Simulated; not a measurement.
**Question.** Na (bcc (W type), Im-3m) is relaxed with LDA in a plane-wave PAW code. What lattice parameters of the conventional cell result?

**Answer.** a = 4.053 Å.

Measured, for comparison: a (Å) 4.214 [static lattice; 0 K; as given in Daniel Mejia-Rodriguez, S. B. Trickey, Physical review. B. (2018), arXiv:1807.09216] against 4.053. The calculation is for a static lattice.

The LDA relaxation kept the symmetry of its start.

Potentials: the earlier of the program's two PAW sets. The files were generated under PBE; for other functionals the program regenerates the frozen cores, and for LDA and PBEsol the local potential too.
